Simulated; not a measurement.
# AlBH2 (triplet): PBE, BLYP, r2SCAN, B97M-V, PBE0, B3LYP over vertical spin and charge gaps, def2-QZVPP

How well do these functionals follow the top wave-function level for AlBH2 (triplet) over vertical spin and charge gaps?

The runs use an electronic-structure code, Gaussian basis; def2-QZVPP, all electrons in the functionals.

The runs, in order: PBE, BLYP, r2SCAN, B97M-V, PBE0, B3LYP, at charge 0, triplet; charge 0, singlet; charge 0, quintet; charge 1, doublet; charge 1, quartet.

2 further runs of the same task are left out: 2 set aside as unsound or not needed.

### 1 The geometry

The geometry is a PBE0/def2-TZVP stationary point (not a proven minimum).

4 atoms, charge 0, spin multiplicity 3.

Atoms are counted from 1 here; the program's logs count them from 0.

Bond lengths: B1–Al2 2.058 Å, B1–H3 1.195 Å, B1–H4 1.195 Å. Angles: Al2–B1–H3 115.6°, Al2–B1–H4 115.6°, H3–B1–H4 128.7°.

No dispersion term is added; B97M-V holds VV10 nonlocal correlation. B3LYP takes the VWN-RPA correlation.

The geometry shown and the zero of energy belong to the point charge 0, triplet. The yardstick, UCCSD(T), and other wave-function levels (R restricted, U unrestricted, valence and pair active spaces) come from earlier runs.

### 2 PBE, charge 0, triplet

The input, in.yaml:

```yaml
crystal:
  periodic: [false, false, false]
  atoms:
    - {symbol: B, position_ang: [0.000000, 0.000000, 1.368886]}
    - {symbol: Al, position_ang: [0.000000, 0.000000, -0.689391]}
    - {symbol: H, position_ang: [0.000000, 1.077612, 1.885924]}
    - {symbol: H, position_ang: [0.000000, -1.077612, 1.885924]}
basis:
  gaussian: {orbitals: "def2-QZVPP.json"}
magnetization: {spin_polarized: true, initial_magnetization: 2}
hamiltonian: {xc: {name: PBE}}
output: {orbitals: {seedname: orbitals}}
```

Command:

```console
$ dft run in.yaml --threads 1 --pin off --events-out ev --progress --plain --max-ram 2393MiB
```

The log of the run, shortened:

```text
Functional definition: PBE
  name "PBE"
  cite "Perdew, Burke & Ernzerhof, Phys. Rev. Lett. 77, 3865 (1996) doi:10.1103/PhysRevLett.77.3865"
  parent pbe
[...]
671 factors; their error is unknown
[...]
mean field -7298.51657449 eV, -268.2155370004 hartree, gradient 8.7e-5 eV, S^2 2.005827; 3 other end points of the search recorded, 0 dependent functions left out
reference -7298.51662500 eV, -268.2155388564 hartree; 11, 9 occupied and 176, 178 virtual orbitals, 671 factors
Total energy: -7298.51662500 eV, -268.2155388564 hartree
```

Run time: 8 s. Hardware: 1 thread of Arm Neoverse V2, shared host; peak memory 0.3 GiB.

From the report: ⟨S²⟩ of the determinant 2.006 (pure triplet: 2.00).

### 3 PBE, charge 0, singlet

in.yaml, as its differences from that of step 2:

```diff
@@ -9,3 +9,3 @@
   gaussian: {orbitals: "def2-QZVPP.json"}
-magnetization: {spin_polarized: true, initial_magnetization: 2}
+magnetization: {spin_polarized: true, initial_magnetization: 0}
 hamiltonian: {xc: {name: PBE}}
```

Same command.

The log of the run, shortened:

```text
Functional definition: PBE
  name "PBE"
  cite "Perdew, Burke & Ernzerhof, Phys. Rev. Lett. 77, 3865 (1996) doi:10.1103/PhysRevLett.77.3865"
  parent pbe
[...]
671 factors; their error is unknown
[...]
mean field -7298.46470288 eV, -268.2136307538 hartree, gradient 1.0e-5 eV, S^2 0.855329; 17 other end points of the search recorded, 0 dependent functions left out
reference -7298.46474925 eV, -268.2136324577 hartree; 10, 10 occupied and 177, 177 virtual orbitals, 671 factors
Total energy: -7298.46474925 eV, -268.2136324577 hartree
```

It took 38 s on 1 thread of Arm Neoverse V2, shared host; peak memory 0.38 GiB.

From the report: ⟨S²⟩ of the determinant 0.855 (pure singlet: 0.00). The determinant is far from a pure spin state, so its energy mixes those of several spin states (harmless only where they are near-degenerate, as at dissociation).

From charge 0, triplet: +0.052 eV.

### 4 PBE, charge 0, quintet

in.yaml, as its differences from that of step 3:

```diff
@@ -9,3 +9,3 @@
   gaussian: {orbitals: "def2-QZVPP.json"}
-magnetization: {spin_polarized: true, initial_magnetization: 0}
+magnetization: {spin_polarized: true, initial_magnetization: 4}
 hamiltonian: {xc: {name: PBE}}
```

Same command.

The log of the run, shortened:

```text
Functional definition: PBE
  name "PBE"
  cite "Perdew, Burke & Ernzerhof, Phys. Rev. Lett. 77, 3865 (1996) doi:10.1103/PhysRevLett.77.3865"
  parent pbe
[...]
671 factors; their error is unknown
[...]
mean field -7294.31175170 eV, -268.0610126129 hartree, gradient 1.4e-5 eV, S^2 6.003014; 6 other end points of the search recorded, 0 dependent functions left out
reference -7294.31180402 eV, -268.0610145355 hartree; 12, 8 occupied and 175, 179 virtual orbitals, 671 factors
Total energy: -7294.31180402 eV, -268.0610145355 hartree
```

Wall time 11 s (1 thread of Arm Neoverse V2, shared host); peak memory 0.33 GiB.

From the report: ⟨S²⟩ of the determinant 6.003 (pure quintet: 6.00).

From charge 0, triplet: +4.205 eV.

### 5 PBE, charge 1, doublet

in.yaml, as its differences from that of step 4:

```diff
@@ -9,3 +9,4 @@
   gaussian: {orbitals: "def2-QZVPP.json"}
-magnetization: {spin_polarized: true, initial_magnetization: 4}
+total_charge: 1
+magnetization: {spin_polarized: true, initial_magnetization: 1}
 hamiltonian: {xc: {name: PBE}}
```

The command is unchanged.

The log of the run, shortened:

```text
Functional definition: PBE
  name "PBE"
  cite "Perdew, Burke & Ernzerhof, Phys. Rev. Lett. 77, 3865 (1996) doi:10.1103/PhysRevLett.77.3865"
  parent pbe
[...]
671 factors; their error is unknown
[...]
mean field -7291.04858473 eV, -267.9410934385 hartree, gradient 2.2e-5 eV, S^2 0.754279; 4 other end points of the search recorded, 0 dependent functions left out
reference -7291.04862935 eV, -267.9410950785 hartree; 10, 9 occupied and 177, 178 virtual orbitals, 671 factors
Total energy: -7291.04862935 eV, -267.9410950785 hartree
```

Run time: 11 s. Hardware: 1 thread of Arm Neoverse V2, shared host; peak memory 0.3 GiB.

From the report: ⟨S²⟩ of the determinant 0.754 (pure doublet: 0.75).

From charge 0, triplet: +7.468 eV.

### 6 PBE, charge 1, quartet

in.yaml, as its differences from that of step 5:

```diff
@@ -10,3 +10,3 @@
 total_charge: 1
-magnetization: {spin_polarized: true, initial_magnetization: 1}
+magnetization: {spin_polarized: true, initial_magnetization: 3}
 hamiltonian: {xc: {name: PBE}}
```

Launched as before.

The log of the run, shortened:

```text
Functional definition: PBE
  name "PBE"
  cite "Perdew, Burke & Ernzerhof, Phys. Rev. Lett. 77, 3865 (1996) doi:10.1103/PhysRevLett.77.3865"
  parent pbe
[...]
671 factors; their error is unknown
[...]
mean field -7287.80987155 eV, -267.8220729243 hartree, gradient 7.5e-6 eV, S^2 3.753589; 8 other end points of the search recorded, 0 dependent functions left out
reference -7287.80992158 eV, -267.8220747632 hartree; 11, 8 occupied and 176, 179 virtual orbitals, 671 factors
Total energy: -7287.80992158 eV, -267.8220747632 hartree
```

Wall time 15 s (1 thread of Arm Neoverse V2, shared host); peak memory 0.33 GiB.

From the report: ⟨S²⟩ of the determinant 3.754 (pure quartet: 3.75).

From charge 0, triplet: +10.707 eV.

### 7 BLYP, charge 0, triplet

in.yaml, as its differences from that of step 6:

```diff
@@ -9,5 +9,3 @@
   gaussian: {orbitals: "def2-QZVPP.json"}
-total_charge: 1
-magnetization: {spin_polarized: true, initial_magnetization: 3}
-hamiltonian: {xc: {name: PBE}}
-output: {orbitals: {seedname: orbitals}}
+magnetization: {spin_polarized: true, initial_magnetization: 2}
+hamiltonian: {xc: {name: BLYP}}
```

The command is unchanged.

The log of the run, shortened:

```text
Functional definition: BLYP
  name "BLYP"
  cite "Becke, Phys. Rev. A 38, 3098 (1988) doi:10.1103/PhysRevA.38.3098"
  cite "Lee, Yang & Parr, Phys. Rev. B 37, 785 (1988) doi:10.1103/PhysRevB.37.785"
[...]
671 factors; their error is unknown
[...]
mean field -7303.23577228 eV, -268.3889643204 hartree, gradient 7.7e-6 eV, S^2 2.004545; 3 other end points of the search recorded, 0 dependent functions left out
reference -7303.23607372 eV, -268.3889753982 hartree; 11, 9 occupied and 176, 178 virtual orbitals, 671 factors
Total energy: -7303.23607372 eV, -268.3889753982 hartree
```

Wall time 9.5 s (1 thread of Arm Neoverse V2, shared host); peak memory 0.3 GiB.

From the report: ⟨S²⟩ of the determinant 2.005 (pure triplet: 2.00).

### 8 BLYP, charge 0, singlet

in.yaml, as its differences from that of step 7:

```diff
@@ -9,3 +9,3 @@
   gaussian: {orbitals: "def2-QZVPP.json"}
-magnetization: {spin_polarized: true, initial_magnetization: 2}
+magnetization: {spin_polarized: true, initial_magnetization: 0}
 hamiltonian: {xc: {name: BLYP}}
```

The command is unchanged.

The log of the run, shortened:

```text
Functional definition: BLYP
  name "BLYP"
  cite "Becke, Phys. Rev. A 38, 3098 (1988) doi:10.1103/PhysRevA.38.3098"
  cite "Lee, Yang & Parr, Phys. Rev. B 37, 785 (1988) doi:10.1103/PhysRevB.37.785"
[...]
671 factors; their error is unknown
[...]
mean field -7303.28535383 eV, -268.3907864087 hartree, gradient 1.4e-5 eV, S^2 0.771935; 16 other end points of the search recorded, 0 dependent functions left out
reference -7303.28565134 eV, -268.3907973418 hartree; 10, 10 occupied and 177, 177 virtual orbitals, 671 factors
Total energy: -7303.28565134 eV, -268.3907973418 hartree
```

Wall time 41 s (1 thread of Arm Neoverse V2, shared host); peak memory 0.37 GiB.

From the report: ⟨S²⟩ of the determinant 0.772 (pure singlet: 0.00). The determinant is far from a pure spin state, so its energy mixes those of several spin states (harmless only where they are near-degenerate, as at dissociation).

From charge 0, triplet: -0.050 eV.

### 9 BLYP, charge 0, quintet

in.yaml, as its differences from that of step 8:

```diff
@@ -9,3 +9,3 @@
   gaussian: {orbitals: "def2-QZVPP.json"}
-magnetization: {spin_polarized: true, initial_magnetization: 0}
+magnetization: {spin_polarized: true, initial_magnetization: 4}
 hamiltonian: {xc: {name: BLYP}}
```

The command is unchanged.

The log of the run, shortened:

```text
Functional definition: BLYP
  name "BLYP"
  cite "Becke, Phys. Rev. A 38, 3098 (1988) doi:10.1103/PhysRevA.38.3098"
  cite "Lee, Yang & Parr, Phys. Rev. B 37, 785 (1988) doi:10.1103/PhysRevB.37.785"
[...]
671 factors; their error is unknown
[...]
mean field -7298.72458400 eV, -268.2231812087 hartree, gradient 1.5e-5 eV, S^2 6.002342; 6 other end points of the search recorded, 0 dependent functions left out
reference -7298.72488559 eV, -268.2231922921 hartree; 12, 8 occupied and 175, 179 virtual orbitals, 671 factors
Total energy: -7298.72488559 eV, -268.2231922921 hartree
```

It took 13 s on 1 thread of Arm Neoverse V2, shared host; peak memory 0.33 GiB.

From the report: ⟨S²⟩ of the determinant 6.002 (pure quintet: 6.00).

From charge 0, triplet: +4.511 eV.

### 10 BLYP, charge 1, doublet

in.yaml, as its differences from that of step 9:

```diff
@@ -9,3 +9,4 @@
   gaussian: {orbitals: "def2-QZVPP.json"}
-magnetization: {spin_polarized: true, initial_magnetization: 4}
+total_charge: 1
+magnetization: {spin_polarized: true, initial_magnetization: 1}
 hamiltonian: {xc: {name: BLYP}}
```

Same command.

The log of the run, shortened:

```text
Functional definition: BLYP
  name "BLYP"
  cite "Becke, Phys. Rev. A 38, 3098 (1988) doi:10.1103/PhysRevA.38.3098"
  cite "Lee, Yang & Parr, Phys. Rev. B 37, 785 (1988) doi:10.1103/PhysRevB.37.785"
[...]
671 factors; their error is unknown
[...]
mean field -7296.04625600 eV, -268.1247544701 hartree, gradient 2.0e-5 eV, S^2 0.753773; 3 other end points of the search recorded, 0 dependent functions left out
reference -7296.04655491 eV, -268.1247654548 hartree; 10, 9 occupied and 177, 178 virtual orbitals, 671 factors
Total energy: -7296.04655491 eV, -268.1247654548 hartree
```

Wall time 12 s (1 thread of Arm Neoverse V2, shared host); peak memory 0.3 GiB.

From the report: ⟨S²⟩ of the determinant 0.754 (pure doublet: 0.75).

From charge 0, triplet: +7.190 eV.

### 11 BLYP, charge 1, quartet

in.yaml, as its differences from that of step 10:

```diff
@@ -10,3 +10,3 @@
 total_charge: 1
-magnetization: {spin_polarized: true, initial_magnetization: 1}
+magnetization: {spin_polarized: true, initial_magnetization: 3}
 hamiltonian: {xc: {name: BLYP}}
```

The command is unchanged.

The log of the run, shortened:

```text
Functional definition: BLYP
  name "BLYP"
  cite "Becke, Phys. Rev. A 38, 3098 (1988) doi:10.1103/PhysRevA.38.3098"
  cite "Lee, Yang & Parr, Phys. Rev. B 37, 785 (1988) doi:10.1103/PhysRevB.37.785"
[...]
671 factors; their error is unknown
[...]
mean field -7292.52794918 eV, -267.9954590792 hartree, gradient 4.0e-5 eV, S^2 3.752511; 7 other end points of the search recorded, 0 dependent functions left out
reference -7292.52825148 eV, -267.9954701887 hartree; 11, 8 occupied and 176, 179 virtual orbitals, 671 factors
Total energy: -7292.52825148 eV, -267.9954701887 hartree
```

Run time: 16 s. Hardware: 1 thread of Arm Neoverse V2, shared host; peak memory 0.33 GiB.

From the report: ⟨S²⟩ of the determinant 3.753 (pure quartet: 3.75).

From charge 0, triplet: +10.708 eV.

### 12 r2SCAN, charge 0, triplet

in.yaml, as its differences from that of step 11:

```diff
@@ -9,4 +9,3 @@
   gaussian: {orbitals: "def2-QZVPP.json"}
-total_charge: 1
-magnetization: {spin_polarized: true, initial_magnetization: 3}
-hamiltonian: {xc: {name: BLYP}}
+magnetization: {spin_polarized: true, initial_magnetization: 2}
+hamiltonian: {xc: {name: r2SCAN}}
```

Launched as before.

The log of the run, shortened:

```text
Functional definition: r2SCAN
  name "r2SCAN"
  cite "Furness, Kaplan, Ning, Perdew & Sun, J. Phys. Chem. Lett. 11, 8208 (2020) doi:10.1021/acs.jpclett.0c02405"
  cite "Furness, Kaplan, Ning, Perdew & Sun, J. Phys. Chem. Lett. 11, 9248 (2020) doi:10.1021/acs.jpclett.0c03077"
  parent r2scan
[...]
671 factors; their error is unknown
[...]
mean field -7302.17588273 eV, -268.3500140977 hartree, gradient 1.1e-5 eV, S^2 2.013495; 0 other end points of the search recorded, 0 dependent functions left out
reference -7302.17590589 eV, -268.3500149487 hartree; 11, 9 occupied and 176, 178 virtual orbitals, 671 factors
Total energy: -7302.17590589 eV, -268.3500149487 hartree
```

Wall time 9 s (1 thread of Arm Neoverse V2, shared host).

From the report: ⟨S²⟩ of the determinant 2.013 (pure triplet: 2.00).

### 13 r2SCAN, charge 0, singlet

in.yaml, as its differences from that of step 12:

```diff
@@ -9,3 +9,3 @@
   gaussian: {orbitals: "def2-QZVPP.json"}
-magnetization: {spin_polarized: true, initial_magnetization: 2}
+magnetization: {spin_polarized: true, initial_magnetization: 0}
 hamiltonian: {xc: {name: r2SCAN}}
```

Launched as before.

The log of the run, shortened:

```text
Functional definition: r2SCAN
  name "r2SCAN"
  cite "Furness, Kaplan, Ning, Perdew & Sun, J. Phys. Chem. Lett. 11, 8208 (2020) doi:10.1021/acs.jpclett.0c02405"
  cite "Furness, Kaplan, Ning, Perdew & Sun, J. Phys. Chem. Lett. 11, 9248 (2020) doi:10.1021/acs.jpclett.0c03077"
  parent r2scan
[...]
671 factors; their error is unknown
[...]
mean field -7302.16037455 eV, -268.3494441825 hartree, gradient 9.7e-6 eV, S^2 0.934183; 16 other end points of the search recorded, 0 dependent functions left out
reference -7302.16039712 eV, -268.3494450121 hartree; 10, 10 occupied and 177, 177 virtual orbitals, 671 factors
Total energy: -7302.16039712 eV, -268.3494450121 hartree
```

It took 88 s on 1 thread of Arm Neoverse V2, shared host; peak memory 0.47 GiB.

From the report: ⟨S²⟩ of the determinant 0.934 (pure singlet: 0.00). The determinant is far from a pure spin state, so its energy mixes those of several spin states (harmless only where they are near-degenerate, as at dissociation).

From charge 0, triplet: +0.016 eV.

### 14 r2SCAN, charge 0, quintet

in.yaml, as its differences from that of step 13:

```diff
@@ -9,3 +9,3 @@
   gaussian: {orbitals: "def2-QZVPP.json"}
-magnetization: {spin_polarized: true, initial_magnetization: 0}
+magnetization: {spin_polarized: true, initial_magnetization: 4}
 hamiltonian: {xc: {name: r2SCAN}}
```

The command is unchanged.

The log of the run, shortened:

```text
Functional definition: r2SCAN
  name "r2SCAN"
  cite "Furness, Kaplan, Ning, Perdew & Sun, J. Phys. Chem. Lett. 11, 8208 (2020) doi:10.1021/acs.jpclett.0c02405"
  cite "Furness, Kaplan, Ning, Perdew & Sun, J. Phys. Chem. Lett. 11, 9248 (2020) doi:10.1021/acs.jpclett.0c03077"
  parent r2scan
[...]
671 factors; their error is unknown
[...]
mean field -7298.34467913 eV, -268.2092199623 hartree, gradient 4.6e-5 eV, S^2 6.005940; 3 other end points of the search recorded, 0 dependent functions left out
reference -7298.34470332 eV, -268.2092208514 hartree; 12, 8 occupied and 175, 179 virtual orbitals, 671 factors
Total energy: -7298.34470332 eV, -268.2092208514 hartree
```

Wall time 17 s (1 thread of Arm Neoverse V2, shared host); peak memory 0.34 GiB.

From the report: ⟨S²⟩ of the determinant 6.006 (pure quintet: 6.00).

From charge 0, triplet: +3.831 eV.

### 15 r2SCAN, charge 1, doublet

in.yaml, as its differences from that of step 14:

```diff
@@ -9,3 +9,4 @@
   gaussian: {orbitals: "def2-QZVPP.json"}
-magnetization: {spin_polarized: true, initial_magnetization: 4}
+total_charge: 1
+magnetization: {spin_polarized: true, initial_magnetization: 1}
 hamiltonian: {xc: {name: r2SCAN}}
```

The command is unchanged.

The log of the run, shortened:

```text
Functional definition: r2SCAN
  name "r2SCAN"
  cite "Furness, Kaplan, Ning, Perdew & Sun, J. Phys. Chem. Lett. 11, 8208 (2020) doi:10.1021/acs.jpclett.0c02405"
  cite "Furness, Kaplan, Ning, Perdew & Sun, J. Phys. Chem. Lett. 11, 9248 (2020) doi:10.1021/acs.jpclett.0c03077"
  parent r2scan
[...]
671 factors; their error is unknown
[...]
mean field -7294.67851064 eV, -268.0744907554 hartree, gradient 4.6e-5 eV, S^2 0.761160; 4 other end points of the search recorded, 0 dependent functions left out
reference -7294.67852679 eV, -268.0744913487 hartree; 10, 9 occupied and 177, 178 virtual orbitals, 671 factors
Total energy: -7294.67852679 eV, -268.0744913487 hartree
```

Run time: 25 s. Hardware: 1 thread of Arm Neoverse V2, shared host; peak memory 0.34 GiB.

From the report: ⟨S²⟩ of the determinant 0.761 (pure doublet: 0.75).

From charge 0, triplet: +7.497 eV.

### 16 r2SCAN, charge 1, quartet

in.yaml, as its differences from that of step 15:

```diff
@@ -10,3 +10,3 @@
 total_charge: 1
-magnetization: {spin_polarized: true, initial_magnetization: 1}
+magnetization: {spin_polarized: true, initial_magnetization: 3}
 hamiltonian: {xc: {name: r2SCAN}}
```

Launched as before.

The log of the run, shortened:

```text
Functional definition: r2SCAN
  name "r2SCAN"
  cite "Furness, Kaplan, Ning, Perdew & Sun, J. Phys. Chem. Lett. 11, 8208 (2020) doi:10.1021/acs.jpclett.0c02405"
  cite "Furness, Kaplan, Ning, Perdew & Sun, J. Phys. Chem. Lett. 11, 9248 (2020) doi:10.1021/acs.jpclett.0c03077"
  parent r2scan
[...]
671 factors; their error is unknown
[...]
mean field -7291.72303516 eV, -267.9658790346 hartree, gradient 2.8e-5 eV, S^2 3.756873; 0 other end points of the search recorded, 0 dependent functions left out
reference -7291.72305206 eV, -267.9658796560 hartree; 11, 8 occupied and 176, 179 virtual orbitals, 671 factors
Total energy: -7291.72305206 eV, -267.9658796560 hartree
```

Run time: 8.5 s. Hardware: 1 thread of Arm Neoverse V2, shared host.

From the report: ⟨S²⟩ of the determinant 3.757 (pure quartet: 3.75).

From charge 0, triplet: +10.453 eV.

### 17 B97M-V, charge 0, triplet

in.yaml, as its differences from that of step 16:

```diff
@@ -9,4 +9,3 @@
   gaussian: {orbitals: "def2-QZVPP.json"}
-total_charge: 1
-magnetization: {spin_polarized: true, initial_magnetization: 3}
-hamiltonian: {xc: {name: r2SCAN}}
+magnetization: {spin_polarized: true, initial_magnetization: 2}
+hamiltonian: {xc: {name: B97M-V}}
```

Launched as before.

The log of the run, shortened:

```text
Functional definition: B97M-V
  name "B97M-V"
  cite "Mardirossian & Head-Gordon, J. Chem. Phys. 142, 074111 (2015) doi:10.1063/1.4907719"
  cite "Becke, J. Chem. Phys. 107, 8554 (1997) doi:10.1063/1.475007"
  cite "Vydrov & Van Voorhis, J. Chem. Phys. 133, 244103 (2010) doi:10.1063/1.3521275"
  # Of w^i u^j: cxij and so on, Table III.
[...]
  gx(w, u) = cx00 + cx01*u + cx02*u^2 + (cx10 + cx11*u)*w
[...]
  gos(w, u) = cos00 + cos01*u + cos03*u^3 + cos10*w + cos32*w^3*u^2
[...]
      + integral(e_c_pw_mod_opposite_spin*gos(b97_w_opposite, b97_u_opposite)) + vv10(b, c)
671 factors; their error is unknown
[...]
mean field -7302.05877539 eV, -268.3457104824 hartree, gradient 3.7e-5 eV, S^2 2.006232; 3 other end points of the search recorded, 0 dependent functions left out
reference -7302.05884619 eV, -268.3457130843 hartree; 11, 9 occupied and 176, 178 virtual orbitals, 671 factors
Total energy: -7302.05884619 eV, -268.3457130843 hartree
```

Run time: 29 s. Hardware: 1 thread of Arm Neoverse V2, shared host; peak memory 0.4 GiB.

From the report: ⟨S²⟩ of the determinant 2.006 (pure triplet: 2.00).

### 18 B97M-V, charge 0, singlet

in.yaml, as its differences from that of step 17:

```diff
@@ -9,3 +9,3 @@
   gaussian: {orbitals: "def2-QZVPP.json"}
-magnetization: {spin_polarized: true, initial_magnetization: 2}
+magnetization: {spin_polarized: true, initial_magnetization: 0}
 hamiltonian: {xc: {name: B97M-V}}
```

The command is unchanged.

The log of the run, shortened:

```text
Functional definition: B97M-V
  name "B97M-V"
  cite "Mardirossian & Head-Gordon, J. Chem. Phys. 142, 074111 (2015) doi:10.1063/1.4907719"
  cite "Becke, J. Chem. Phys. 107, 8554 (1997) doi:10.1063/1.475007"
  cite "Vydrov & Van Voorhis, J. Chem. Phys. 133, 244103 (2010) doi:10.1063/1.3521275"
  # Of w^i u^j: cxij and so on, Table III.
[...]
  gx(w, u) = cx00 + cx01*u + cx02*u^2 + (cx10 + cx11*u)*w
[...]
  gos(w, u) = cos00 + cos01*u + cos03*u^3 + cos10*w + cos32*w^3*u^2
[...]
      + integral(e_c_pw_mod_opposite_spin*gos(b97_w_opposite, b97_u_opposite)) + vv10(b, c)
671 factors; their error is unknown
[...]
mean field -7302.07454419 eV, -268.3462899750 hartree, gradient 2.1e-5 eV, S^2 0.672419; 16 other end points of the search recorded, 0 dependent functions left out
reference -7302.07461047 eV, -268.3462924107 hartree; 10, 10 occupied and 177, 177 virtual orbitals, 671 factors
Total energy: -7302.07461047 eV, -268.3462924107 hartree
```

Run time: 2.1 min. Hardware: 1 thread of Arm Neoverse V2, shared host; peak memory 0.49 GiB.

From the report: ⟨S²⟩ of the determinant 0.672 (pure singlet: 0.00). The determinant is far from a pure spin state, so its energy mixes those of several spin states (harmless only where they are near-degenerate, as at dissociation).

From charge 0, triplet: -0.016 eV.

[end of part 1 of 2]
